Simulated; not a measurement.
# AlH₂+ (triplet): B2PLYP, RPA-PBE over a scan of the scale of all distances, aug-cc-pVTZ

How well do these functionals follow the top wave-function level for AlH₂+ (triplet) over a scan of the scale of all distances?

The runs use an electronic-structure code, Gaussian basis; aug-cc-pVTZ, all electrons in the functionals, frozen cores in the correlation of double hybrids and RPA.

Plan: B2PLYP, RPA-PBE, at 0.894; 1.000; 1.125; 1.318; 1.511; 1.755; 1.965; 2.414.

14 further runs of the same task are left out: 1 for a known fault of the program, 12 that didn't finish, 1 set aside as unsound or not needed.

## 1. The system

The geometry derives from a PBE0/def2-TZVP stationary point (not a proven minimum). All distances are scaled together.

3 atoms, charge 1, spin multiplicity 3.

Atoms are counted from 1 here; the program's logs count them from 0.

Bond lengths: Al1–H2 1.722 Å, Al1–H3 1.722 Å. Angles: H2–Al1–H3 63.0°.

No dispersion term is added.

The geometry shown and the zero of energy belong to the point 1.000. The yardstick, FCI, and other wave-function levels (R restricted, U unrestricted, valence and pair active spaces) come from earlier runs.

## 2. B2PLYP, 0.894

in.yaml reads:

```yaml
crystal:
  periodic: [false, false, false]
  atoms:
    - {symbol: Al, position_ang: [0.000000, 0.000000, -0.091273]}
    - {symbol: H, position_ang: [0.000000, 0.804224, 1.221647]}
    - {symbol: H, position_ang: [0.000000, -0.804224, 1.221647]}
basis:
  gaussian: {orbitals: aug-cc-pVTZ}
total_charge: 1
magnetization: {spin_polarized: true, initial_magnetization: 2}
hamiltonian: {xc: {name: B2PLYP}}
correlation: {electrons: outside_noble_gas}
```

Launch:

```sh
dft run in.yaml --threads 1 --pin off --events-out ev --progress --plain --max-ram 2393MiB
```

The log of the run:

```text
Functional definition: B2PLYP
  name "B2PLYP"
  cite "Grimme, J. Chem. Phys. 124, 034108 (2006) doi:10.1063/1.2148954"
  cite "Becke, Phys. Rev. A 38, 3098 (1988) doi:10.1103/PhysRevA.38.3098"
  cite "Lee, Yang & Parr, Phys. Rev. B 37, 785 (1988) doi:10.1103/PhysRevB.37.785"
  parameter a = 0.53
  parameter c = 0.27
  exchange = (1 - a)*b88_x + a*exact_x
  correlation = (1 - c)*lyp_c + c*(mp2_os + mp2_ss)
549 factors; integrals over basis functions are off by at most 1.0e-3 eV
mean field evaluation 1: about -6613.1583 eV, gradient 8.0e0 eV
mean field evaluation 2: about -6613.1598 eV, gradient 8.0e0 eV
mean field evaluation 4: about -6613.8101 eV, gradient 4.9e-1 eV
mean field evaluation 8: about -6613.8148 eV, gradient 4.2e-3 eV
mean field evaluation 16: about -6613.8148 eV, gradient 4.8e-6 eV
mean field -6613.81482439 eV, -243.0532117918 hartree, gradient 4.8e-6 eV, S^2 2.010778; 0 other end points of the search recorded, 0 dependent functions left out
5 core orbitals not correlated: weight in the atoms' cores, before any rotation towards them, 1.000 or more for the frozen orbitals, at most 0.000 for the correlated occupied ones
reference -6613.81493664 eV, -243.0532159168 hartree; 3, 1 occupied and 88, 90 virtual orbitals, 549 factors
second order -1.57036569 eV of doubles, -0.00000000 eV of singles
Total energy: -6614.23893538 eV, -243.0687975830 hartree
```

Run time: 4.8 s. Hardware: 1 thread of Intel Xeon at 2.50GHz, shared host.

From the report: ⟨S²⟩ of the determinant 2.011 (pure triplet: 2.00).

## 3. B2PLYP, 1.000

in.yaml reads:

```yaml
crystal:
  periodic: [false, false, false]
  atoms:
    - {symbol: Al, position_ang: [0.000000, 0.000000, -0.102095]}
    - {symbol: H, position_ang: [0.000000, 0.899579, 1.366496]}
    - {symbol: H, position_ang: [0.000000, -0.899579, 1.366496]}
basis:
  gaussian: {orbitals: aug-cc-pVTZ}
total_charge: 1
magnetization: {spin_polarized: true, initial_magnetization: 2}
hamiltonian: {xc: {name: B2PLYP}}
correlation: {electrons: outside_noble_gas}
```

The command is unchanged.

The log of the run (excerpt; [...] marks lines left out):

```text
Functional definition: B2PLYP
  name "B2PLYP"
  cite "Grimme, J. Chem. Phys. 124, 034108 (2006) doi:10.1063/1.2148954"
  cite "Becke, Phys. Rev. A 38, 3098 (1988) doi:10.1103/PhysRevA.38.3098"
  cite "Lee, Yang & Parr, Phys. Rev. B 37, 785 (1988) doi:10.1103/PhysRevB.37.785"
[...]
546 factors; integrals over basis functions are off by at most 1.5e-3 eV
[...]
mean field -6614.13051847 eV, -243.0648133352 hartree, gradient 6.7e-6 eV, S^2 2.017770; 0 other end points of the search recorded, 0 dependent functions left out
5 core orbitals not correlated: weight in the atoms' cores, before any rotation towards them, 1.000 or more for the frozen orbitals, at most 0.000 for the correlated occupied ones
reference -6614.13063316 eV, -243.0648175497 hartree; 3, 1 occupied and 88, 90 virtual orbitals, 546 factors
second order -1.53922297 eV of doubles, -0.00000000 eV of singles
Total energy: -6614.54622336 eV, -243.0800902080 hartree
```

Run time: 7.5 s. Hardware: 1 thread of Intel Xeon at 2.50GHz, shared host.

From the report: ⟨S²⟩ of the determinant 2.018 (pure triplet: 2.00).

## 4. B2PLYP, 1.125

in.yaml reads:

```yaml
crystal:
  periodic: [false, false, false]
  atoms:
    - {symbol: Al, position_ang: [0.000000, 0.000000, -0.114857]}
    - {symbol: H, position_ang: [0.000000, 1.012026, 1.537308]}
    - {symbol: H, position_ang: [0.000000, -1.012026, 1.537308]}
basis:
  gaussian: {orbitals: aug-cc-pVTZ}
total_charge: 1
magnetization: {spin_polarized: true, initial_magnetization: 2}
hamiltonian: {xc: {name: B2PLYP}}
correlation: {electrons: outside_noble_gas}
```

The command is unchanged.

The log of the run (excerpt; [...] marks lines left out):

```text
Functional definition: B2PLYP
  name "B2PLYP"
  cite "Grimme, J. Chem. Phys. 124, 034108 (2006) doi:10.1063/1.2148954"
  cite "Becke, Phys. Rev. A 38, 3098 (1988) doi:10.1103/PhysRevA.38.3098"
  cite "Lee, Yang & Parr, Phys. Rev. B 37, 785 (1988) doi:10.1103/PhysRevB.37.785"
[...]
542 factors; integrals over basis functions are off by at most 9.1e-4 eV
[...]
mean field -6613.94628110 eV, -243.0580427366 hartree, gradient 1.8e-6 eV, S^2 2.031636; 0 other end points of the search recorded, 0 dependent functions left out
5 core orbitals not correlated: weight in the atoms' cores, before any rotation towards them, 1.000 or more for the frozen orbitals, at most 0.000 for the correlated occupied ones
reference -6613.94640041 eV, -243.0580471213 hartree; 3, 1 occupied and 88, 90 virtual orbitals, 542 factors
second order -1.46259131 eV of doubles, -0.00000000 eV of singles
Total energy: -6614.34130007 eV, -243.0725594159 hartree
```

Run time: 12 s. Hardware: 1 thread of Intel Xeon at 2.50GHz, shared host.

From the report: ⟨S²⟩ of the determinant 2.032 (pure triplet: 2.00).

From 1.000: +4.7 kcal/mol.

## 5. B2PLYP, 1.318

in.yaml reads:

```yaml
crystal:
  periodic: [false, false, false]
  atoms:
    - {symbol: Al, position_ang: [0.000000, 0.000000, -0.134562]}
    - {symbol: H, position_ang: [0.000000, 1.185645, 1.801041]}
    - {symbol: H, position_ang: [0.000000, -1.185645, 1.801041]}
basis:
  gaussian: {orbitals: aug-cc-pVTZ}
total_charge: 1
magnetization: {spin_polarized: true, initial_magnetization: 2}
hamiltonian: {xc: {name: B2PLYP}}
correlation: {electrons: outside_noble_gas}
```

The command is unchanged.

The log of the run (excerpt; [...] marks lines left out):

```text
Functional definition: B2PLYP
  name "B2PLYP"
  cite "Grimme, J. Chem. Phys. 124, 034108 (2006) doi:10.1063/1.2148954"
  cite "Becke, Phys. Rev. A 38, 3098 (1988) doi:10.1103/PhysRevA.38.3098"
  cite "Lee, Yang & Parr, Phys. Rev. B 37, 785 (1988) doi:10.1103/PhysRevB.37.785"
[...]
549 factors; integrals over basis functions are off by at most 9.1e-4 eV
[...]
mean field -6613.48948356 eV, -243.0412557367 hartree, gradient 2.9e-6 eV, S^2 2.043792; 0 other end points of the search recorded, 0 dependent functions left out
5 core orbitals not correlated: weight in the atoms' cores, before any rotation towards them, 1.000 or more for the frozen orbitals, at most 0.000 for the correlated occupied ones
reference -6613.48961078 eV, -243.0412604120 hartree; 3, 1 occupied and 88, 90 virtual orbitals, 549 factors
second order -1.26444313 eV of doubles, -0.00000000 eV of singles
Total energy: -6613.83101043 eV, -243.0538066176 hartree
```

Wall time 4.7 s (1 thread of Intel Xeon at 2.50GHz, shared host).

From the report: ⟨S²⟩ of the determinant 2.044 (pure triplet: 2.00).

From 1.000: +16.5 kcal/mol.

## 6. B2PLYP, 1.511

in.yaml reads:

```yaml
crystal:
  periodic: [false, false, false]
  atoms:
    - {symbol: Al, position_ang: [0.000000, 0.000000, -0.154266]}
    - {symbol: H, position_ang: [0.000000, 1.359264, 2.064775]}
    - {symbol: H, position_ang: [0.000000, -1.359264, 2.064775]}
basis:
  gaussian: {orbitals: aug-cc-pVTZ}
total_charge: 1
magnetization: {spin_polarized: true, initial_magnetization: 2}
hamiltonian: {xc: {name: B2PLYP}}
correlation: {electrons: outside_noble_gas}
```

The command is unchanged.

The log of the run (excerpt; [...] marks lines left out):

```text
Functional definition: B2PLYP
  name "B2PLYP"
  cite "Grimme, J. Chem. Phys. 124, 034108 (2006) doi:10.1063/1.2148954"
  cite "Becke, Phys. Rev. A 38, 3098 (1988) doi:10.1103/PhysRevA.38.3098"
  cite "Lee, Yang & Parr, Phys. Rev. B 37, 785 (1988) doi:10.1103/PhysRevB.37.785"
[...]
554 factors; integrals over basis functions are off by at most 8.1e-4 eV
[...]
mean field -6613.25517196 eV, -243.0326449443 hartree, gradient 3.5e-6 eV, S^2 2.024567; 0 other end points of the search recorded, 0 dependent functions left out
5 core orbitals not correlated: weight in the atoms' cores, before any rotation towards them, 1.000 or more for the frozen orbitals, at most 0.000 for the correlated occupied ones
reference -6613.25530694 eV, -243.0326499046 hartree; 3, 1 occupied and 88, 90 virtual orbitals, 554 factors
second order -1.13916235 eV of doubles, -0.00000000 eV of singles
Total energy: -6613.56288077 eV, -243.0439530345 hartree
```

Run time: 7.5 s. Hardware: 1 thread of Intel Xeon at 2.50GHz, shared host.

From the report: ⟨S²⟩ of the determinant 2.025 (pure triplet: 2.00).

From 1.000: +22.7 kcal/mol.

## 7. B2PLYP, 1.755

in.yaml reads:

```yaml
crystal:
  periodic: [false, false, false]
  atoms:
    - {symbol: Al, position_ang: [0.000000, 0.000000, -0.179177]}
    - {symbol: H, position_ang: [0.000000, 1.578761, 2.398200]}
    - {symbol: H, position_ang: [0.000000, -1.578761, 2.398200]}
basis:
  gaussian: {orbitals: aug-cc-pVTZ}
total_charge: 1
magnetization: {spin_polarized: true, initial_magnetization: 2}
hamiltonian: {xc: {name: B2PLYP}}
correlation: {electrons: outside_noble_gas}
```

The command is unchanged.

The log of the run (excerpt; [...] marks lines left out):

```text
Functional definition: B2PLYP
  name "B2PLYP"
  cite "Grimme, J. Chem. Phys. 124, 034108 (2006) doi:10.1063/1.2148954"
  cite "Becke, Phys. Rev. A 38, 3098 (1988) doi:10.1103/PhysRevA.38.3098"
  cite "Lee, Yang & Parr, Phys. Rev. B 37, 785 (1988) doi:10.1103/PhysRevB.37.785"
[...]
554 factors; integrals over basis functions are off by at most 5.7e-4 eV
[...]
mean field -6613.14466878 eV, -243.0285840271 hartree, gradient 1.3e-6 eV, S^2 2.005977; 0 other end points of the search recorded, 0 dependent functions left out
5 core orbitals not correlated: weight in the atoms' cores, before any rotation towards them, 1.000 or more for the frozen orbitals, at most 0.000 for the correlated occupied ones
reference -6613.14481259 eV, -243.0285893120 hartree; 3, 1 occupied and 88, 90 virtual orbitals, 554 factors
second order -1.06859450 eV of doubles, -0.00000000 eV of singles
Total energy: -6613.43333310 eV, -243.0391922454 hartree
```

It took 6 s on 1 thread of Intel Xeon at 2.50GHz, shared host.

From the report: ⟨S²⟩ of the determinant 2.006 (pure triplet: 2.00).

From 1.000: +25.7 kcal/mol.

## 8. B2PLYP, 1.965

in.yaml reads:

```yaml
crystal:
  periodic: [false, false, false]
  atoms:
    - {symbol: Al, position_ang: [0.000000, 0.000000, -0.200617]}
    - {symbol: H, position_ang: [0.000000, 1.767673, 2.685164]}
    - {symbol: H, position_ang: [0.000000, -1.767673, 2.685164]}
basis:
  gaussian: {orbitals: aug-cc-pVTZ}
total_charge: 1
magnetization: {spin_polarized: true, initial_magnetization: 2}
hamiltonian: {xc: {name: B2PLYP}}
correlation: {electrons: outside_noble_gas}
```

Same command.

The log of the run (excerpt; [...] marks lines left out):

```text
Functional definition: B2PLYP
  name "B2PLYP"
  cite "Grimme, J. Chem. Phys. 124, 034108 (2006) doi:10.1063/1.2148954"
  cite "Becke, Phys. Rev. A 38, 3098 (1988) doi:10.1103/PhysRevA.38.3098"
  cite "Lee, Yang & Parr, Phys. Rev. B 37, 785 (1988) doi:10.1103/PhysRevB.37.785"
[...]
546 factors; integrals over basis functions are off by at most 1.1e-3 eV
[...]
mean field -6613.09690358 eV, -243.0268286886 hartree, gradient 3.9e-7 eV, S^2 2.001447; 0 other end points of the search recorded, 0 dependent functions left out
5 core orbitals not correlated: weight in the atoms' cores, before any rotation towards them, 1.000 or more for the frozen orbitals, at most 0.000 for the correlated occupied ones
reference -6613.09705802 eV, -243.0268343640 hartree; 3, 1 occupied and 88, 90 virtual orbitals, 546 factors
second order -1.03474549 eV of doubles, -0.00000000 eV of singles
Total energy: -6613.37643930 eV, -243.0371014367 hartree
```

Run time: 6 s. Hardware: 1 thread of Intel Xeon at 2.50GHz, shared host.

From the report: ⟨S²⟩ of the determinant 2.001 (pure triplet: 2.00).

From 1.000: +27.0 kcal/mol.

## 9. B2PLYP, 2.414

in.yaml reads:

```yaml
crystal:
  periodic: [false, false, false]
  atoms:
    - {symbol: Al, position_ang: [0.000000, 0.000000, -0.246458]}
    - {symbol: H, position_ang: [0.000000, 2.171584, 3.298720]}
    - {symbol: H, position_ang: [0.000000, -2.171584, 3.298720]}
basis:
  gaussian: {orbitals: aug-cc-pVTZ}
total_charge: 1
magnetization: {spin_polarized: true, initial_magnetization: 2}
hamiltonian: {xc: {name: B2PLYP}}
correlation: {electrons: outside_noble_gas}
```

Launched as before.

The log of the run (excerpt; [...] marks lines left out):

```text
Functional definition: B2PLYP
  name "B2PLYP"
  cite "Grimme, J. Chem. Phys. 124, 034108 (2006) doi:10.1063/1.2148954"
  cite "Becke, Phys. Rev. A 38, 3098 (1988) doi:10.1103/PhysRevA.38.3098"
  cite "Lee, Yang & Parr, Phys. Rev. B 37, 785 (1988) doi:10.1103/PhysRevB.37.785"
[...]
540 factors; integrals over basis functions are off by at most 1.0e-3 eV
[...]
mean field -6613.04358110 eV, -243.0248691235 hartree, gradient 8.8e-6 eV, S^2 2.000067; 0 other end points of the search recorded, 0 dependent functions left out
5 core orbitals not correlated: weight in the atoms' cores, before any rotation towards them, 1.000 or more for the frozen orbitals, at most 0.000 for the correlated occupied ones
reference -6613.04376270 eV, -243.0248757973 hartree; 3, 1 occupied and 88, 90 virtual orbitals, 540 factors
second order -1.00234859 eV of doubles, -0.00000000 eV of singles
Total energy: -6613.31439682 eV, -243.0348214177 hartree
```

Run time: 6 s. Hardware: 1 thread of Intel Xeon at 2.50GHz, shared host.

From the report: ⟨S²⟩ of the determinant 2.000 (pure triplet: 2.00).

From 1.000: +28.4 kcal/mol.

[end of part 1 of 2]
